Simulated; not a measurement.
# AlLiH (doublet): one geometry, many settings at scale of all distances = 1.321

What do other methods and options give for AlLiH (doublet) at this geometry, and how long do they take?

The runs use an electronic-structure code, Gaussian basis; the settings change from run to run.

26 further runs of the same task are left out: 16 for a known fault of the program, 8 that didn't finish, 2 set aside as unsound or not needed. Runs told in other sessions of the task aren't counted.

## (1) The geometry

The geometry derives from a PBE0/def2-TZVP stationary point (not a proven minimum). All distances are scaled together.

3 atoms, charge 0, spin multiplicity 2.

Atoms are counted from 1 here; the program's logs count them from 0.

No contacts short enough for the rule that draws bonds.

Coordinates:

```xyz
3
charge 0, multiplicity 2
Al    0.0000   -0.1099    0.6425
Li    0.0000    0.2344   -2.8235
H     0.0000    1.3274    2.2436
```

## (2) NEVPT4(SD)(1,3)/STO-3G

in.yaml reads:

```yaml
crystal:
  periodic: [false, false, false]
  atoms:
    - {symbol: Al, position_ang: [0.000000, -0.109875, 0.642530]}
    - {symbol: Li, position_ang: [0.000000, 0.234356, -2.823496]}
    - {symbol: H, position_ang: [0.000000, 1.327403, 2.243619]}
basis:
  gaussian: {orbitals: STO-3G, point_charges: [{charge: -0.50, position_ang: [2.875, -0.763, -0.174]}]}
magnetization: {spin_polarized: false, initial_magnetization: 1}
correlation: {method: fic_nevpt4_sd, electrons: all, active_space: {window: {electrons: 1, orbitals: 3}}}
accuracy: high
```

Started as:

```
$ dft run in.yaml --threads 1 --pin off --events-out ev --progress --plain --max-ram 2393MiB
```

Output:

```text
Functional definition: HF
  name "HF"
  cite "Fock, Z. Phys. 61, 126 (1930) doi:10.1007/BF01340294"
  parent pbe
  exchange = exact_x
  correlation = 0
237 factors; integrals over basis functions are off by at most 1.0e-8 eV
mean field evaluation 1: about -6713.5910 eV, gradient 1.2e1 eV
mean field evaluation 2: about -6713.6142 eV, gradient 1.2e1 eV
mean field evaluation 4: about -6715.2282 eV, gradient 1.7e0 eV
mean field evaluation 8: about -6715.4332 eV, gradient 2.1e-1 eV
mean field evaluation 16: about -6715.4359 eV, gradient 2.3e-8 eV
mean field evaluation 32: about -6715.3405 eV, gradient 9.7e-1 eV
mean field -6715.43585854 eV, -246.7877159153 hartree, gradient 4.7e-8 eV, S^2 0.750000; 2 other end points of the search recorded, 0 dependent functions left out
reference -6715.43585854 eV, -246.7877159153 hartree; 9, 8 occupied and 6, 7 virtual orbitals, 237 factors
state -6715.43585854 eV, -246.7877159153 hartree
state -6715.43585854 eV, -246.7877159153 hartree; corrected -6717.27941329 eV, -246.8554653028 hartree
WARN: 2 active orbitals are nearly empty or full. The corrections depend on them more than the energy does, and are more stable in an active space without them
Total energy: -6717.27941329 eV, -246.8554653028 hartree
```

It took 0.27 s on 1 thread of Intel Xeon at 2.60GHz, shared host.

From the report: 3 determinants; active occupations 1.00, 0.00, 0.00. The report marks this result as in doubt.

## (3) CCSDT(Q)/B on UHF/cc-pVDZ

in.yaml reads:

```yaml
crystal:
  periodic: [false, false, false]
  atoms:
    - {symbol: Al, position_ang: [0.000000, -0.109875, 0.642530]}
    - {symbol: Li, position_ang: [0.000000, 0.234356, -2.823496]}
    - {symbol: H, position_ang: [0.000000, 1.327403, 2.243619]}
basis:
  gaussian: {orbitals: cc-pVDZ}
magnetization: {spin_polarized: true, initial_magnetization: 1}
correlation: {method: ccsdt_q_b, electrons: outside_noble_gas}
scf: {lower_state_search: light}
```

The command is unchanged.

Output, cut to the lines that bear on the results:

```text
Functional definition: HF
  name "HF"
  cite "Fock, Z. Phys. 61, 126 (1930) doi:10.1007/BF01340294"
  parent pbe
[...]
667 factors; integrals over basis functions are off by at most 1.6e-7 eV
[...]
mean field -6799.11143498 eV, -249.8627366324 hartree, gradient 4.4e-6 eV, S^2 0.852556; 13 other end points of the search recorded, 0 dependent functions left out
determinant -6799.11143498 eV, -249.8627366324 hartree, with singles and doubles -6801.27355092 eV, -249.9421929274 hartree
determinant -6798.17215376 eV, -249.8282186842 hartree, with singles and doubles -6800.28620661 eV, -249.9059086935 hartree
determinant -6798.01137978 eV, -249.8223103495 hartree, with singles and doubles -6800.35978833 eV, -249.9086127718 hartree
determinant -6797.90395670 eV, -249.8183626240 hartree, with singles and doubles -6800.09935789 eV, -249.8990421294 hartree
determinant -6797.46480656 eV, -249.8022241538 hartree, with singles and doubles -6799.06390578 eV, -249.8609899664 hartree
determinant -6797.19443470 eV, -249.7922881712 hartree, with singles and doubles -6799.35353538 eV, -249.8716336578 hartree
6 core orbitals not correlated: weight in the atoms' cores, before any rotation towards them, 1.000 or more for the frozen orbitals, at most 0.000 for the correlated occupied ones
reference -6799.11143498 eV, -249.8627366324 hartree; 3, 2 occupied and 28, 29 virtual orbitals, 667 factors
second order -1.45269177 eV of doubles, -0.00000000 eV of singles
cycle   1  -1.84483966 eV  change   -3.9e-1 eV  update   8.3e-2
[...]
cycle  25  -2.24287864 eV  change    6.0e-8 eV  update   6.2e-7
perturbative correction -0.00198043 eV, -0.0000727795 hartree
Total energy: -6801.35629405 eV, -249.9452336816 hartree
```

Wall time 6.5 s (1 thread of Intel Xeon at 2.60GHz, shared host).

From the report: ⟨S²⟩ of the determinant 0.853 (pure doublet: 0.75); correlation -2.2449 eV; T1 0.053; largest double amplitude 0.10.

## (4) CCSDT(Q)/B/cc-pVDZ

in.yaml: that of step 3 with these lines changed.

```diff
@@ -9,3 +9,3 @@
 magnetization: {spin_polarized: true, initial_magnetization: 1}
+hamiltonian: {xc: {name: r2SCAN}}
 correlation: {method: ccsdt_q_b, electrons: outside_noble_gas}
-scf: {lower_state_search: light}
```

Launched as before.

Output, cut to the lines that bear on the results:

```text
Functional definition: r2SCAN
  name "r2SCAN"
  cite "Furness, Kaplan, Ning, Perdew & Sun, J. Phys. Chem. Lett. 11, 8208 (2020) doi:10.1021/acs.jpclett.0c02405"
  cite "Furness, Kaplan, Ning, Perdew & Sun, J. Phys. Chem. Lett. 11, 9248 (2020) doi:10.1021/acs.jpclett.0c03077"
  parent r2scan
[...]
667 factors; integrals over basis functions are off by at most 1.6e-7 eV
[...]
mean field -6814.00617483 eV, -250.4101082256 hartree, gradient 3.5e-6 eV, S^2 0.770611; 12 other end points of the search recorded, 0 dependent functions left out
6 core orbitals not correlated: weight in the atoms' cores, before any rotation towards them, 1.000 or more for the frozen orbitals, at most 0.000 for the correlated occupied ones
reference -6798.85319782 eV, -249.8532465916 hartree; 3, 2 occupied and 28, 29 virtual orbitals, 667 factors
second order -1.66821255 eV of doubles, -0.12223254 eV of singles
cycle   1  -2.14654875 eV  change   -3.6e-1 eV  update   7.6e-2
[...]
cycle  23  -2.46540780 eV  change    1.5e-7 eV  update   5.7e-7
perturbative correction -0.00251627 eV, -0.0000924712 hartree
Total energy: -6801.32112189 eV, -249.9439411285 hartree
```

Wall time 13 s (1 thread of Intel Xeon at 2.60GHz, shared host).

From the report: ⟨S²⟩ of the determinant 0.771 (pure doublet: 0.75); correlation -2.4679 eV; T1 0.039; largest double amplitude 0.09. The orbitals are Kohn-Sham ones, so correlation energy and T1 don't compare with those on Hartree-Fock orbitals.

## (5) CCSDT(Q)/B/cc-pVDZ

in.yaml: that of step 4 with these lines changed.

```diff
@@ -8,4 +8,4 @@
   gaussian: {orbitals: cc-pVDZ}
-magnetization: {spin_polarized: true, initial_magnetization: 1}
-hamiltonian: {xc: {name: r2SCAN}}
+magnetization: {spin_polarized: false, initial_magnetization: 1}
+hamiltonian: {xc: {name: PBE}}
 correlation: {method: ccsdt_q_b, electrons: outside_noble_gas}
```

Launched as before.

Output, cut to the lines that bear on the results:

```text
Functional definition: PBE
  name "PBE"
  cite "Perdew, Burke & Ernzerhof, Phys. Rev. Lett. 77, 3865 (1996) doi:10.1103/PhysRevLett.77.3865"
  parent pbe
[...]
667 factors; integrals over basis functions are off by at most 1.6e-7 eV
[...]
mean field -6810.63166942 eV, -250.2860974394 hartree, gradient 5.9e-6 eV, S^2 0.750000; 8 other end points of the search recorded, 0 dependent functions left out
[...]
6 core orbitals not correlated: weight in the atoms' cores, before any rotation towards them, 1.000 or more for the frozen orbitals, at most 0.000 for the correlated occupied ones
reference -6798.66783769 eV, -249.8464347326 hartree; 3, 2 occupied and 28, 29 virtual orbitals, 667 factors
second order -1.74452124 eV of doubles, -0.19735616 eV of singles
cycle   1  -2.29762813 eV  change   -3.6e-1 eV  update   7.8e-2
[...]
cycle  22  -2.60927472 eV  change   -3.5e-7 eV  update   5.8e-7
perturbative correction -0.00265004 eV, -0.0000973872 hartree
Total energy: -6801.27976245 eV, -249.9424211972 hartree
```

Run time: 8 s. Hardware: 1 thread of Intel Xeon at 2.60GHz, shared host.

From the report: correlation -2.6119 eV; T1 0.042; largest double amplitude 0.09. The orbitals are Kohn-Sham ones, so correlation energy and T1 don't compare with those on Hartree-Fock orbitals.

## (6) CCSDT(Q)/B/cc-pVDZ

in.yaml: that of step 5 with these lines changed.

```diff
@@ -9,3 +9,4 @@
 magnetization: {spin_polarized: false, initial_magnetization: 1}
-hamiltonian: {xc: {name: PBE}}
-correlation: {method: ccsdt_q_b, electrons: outside_noble_gas}
+hamiltonian: {xc: {name: PBE0}}
+correlation: {method: ccsdt_q_b, electrons: valence}
+output: {forces: true}
```

Same command.

Output, cut to the lines that bear on the results:

```text
Functional definition: PBE0
  name "PBE0"
  cite "Adamo & Barone, J. Chem. Phys. 110, 6158 (1999) doi:10.1063/1.478522"
  cite "Perdew, Burke & Ernzerhof, Phys. Rev. Lett. 77, 3865 (1996) doi:10.1103/PhysRevLett.77.3865"
  parent pbe
[...]
667 factors; integrals over basis functions are off by at most 1.6e-7 eV
[...]
mean field -6811.30537670 eV, -250.3108557253 hartree, gradient 2.0e-6 eV, S^2 0.750000; 4 other end points of the search recorded, 0 dependent functions left out
[...]
5 core orbitals not correlated: weight in the atoms' cores, before any rotation towards them, 1.000 or more for the frozen orbitals, at most 0.000 for the correlated occupied ones
reference -6798.82040879 eV, -249.8520416169 hartree; 4, 3 occupied and 28, 29 virtual orbitals, 667 factors
second order -1.70262679 eV of doubles, -0.13316714 eV of singles
cycle   1  -2.20160715 eV  change   -3.7e-1 eV  update   7.7e-2
[...]
cycle  24  -2.51191040 eV  change   -2.8e-8 eV  update   3.0e-7
perturbative correction -0.00256486 eV, -0.0000942568 hartree
[...]
Total energy: -6801.33488405 eV, -249.9444468784 hartree
Atom 0 at     0.000000    -0.109875     0.642530 Å, force    -0.000000     1.198371     1.161678 eV/Å
Atom 1 at     0.000000     0.234356    -2.823496 Å, force     0.000000     0.025667     0.346830 eV/Å
Atom 2 at     0.000000     1.327403     2.243619 Å, force    -0.000000    -1.224038    -1.508508 eV/Å
Dipole moment:    -0.000000    -0.356711    -0.875457 e Å
```

Wall time 43 s (1 thread of Intel Xeon at 2.60GHz, shared host); peak memory 0.62 GiB.

From the report: correlation -2.5145 eV; T1 0.027; largest double amplitude 0.09. The orbitals are Kohn-Sham ones, so correlation energy and T1 don't compare with those on Hartree-Fock orbitals.

## (7) The runs in one table

Where basis and cores are those of an earlier FCI/cc-pVDZ run (-6801.3568 eV), and the records show the same count of frozen orbitals and kind of state, the miss against it is given; a blank cell means that this couldn't be shown. † marks a result that the program doubts.

| level | correlated | functions | energy (eV) | from FCI (meV) | time |
| --- | --- | --- | --- | --- | --- |
| NEVPT4(SD)(1,3)/STO-3G (beside a point charge) † | all | 15 | -6717.2794 |  | 0.27 s |
| CCSDT(Q)/B on UHF/cc-pVDZ | outside noble gas | 37 | -6801.3563 | 0.5 | 6.5 s |
| CCSDT(Q)/B/cc-pVDZ (on r2SCAN orbitals) | outside noble gas | 37 | -6801.3211 | 35.6 | 13 s |
| CCSDT(Q)/B/cc-pVDZ (on PBE orbitals) | outside noble gas | 37 | -6801.2798 | 77.0 | 8 s |
| CCSDT(Q)/B/cc-pVDZ (on PBE0 orbitals) | valence | 37 | -6801.3349 |  | 43 s |

## (8) Outcome

| quantity | value |
| --- | --- |
| runs | 5 |
| quickest | NEVPT4(SD)(1,3)/STO-3G (beside a point charge) †, 0.27 s |
| slowest | CCSDT(Q)/B/cc-pVDZ (on PBE0 orbitals), 43 s |

In words: Total energies in different bases, with other cores or another treatment of relativity can't be set against each other. CCSDT(Q)/B/cc-pVDZ (on PBE0 orbitals) took 158 times as long as NEVPT4(SD)(1,3)/STO-3G (beside a point charge) †; the jobs differ in more than the method. Among the correlated runs with a miss given, it spans +0 to +77 meV. Cores frozen from Kohn-Sham orbitals shift the total energy.
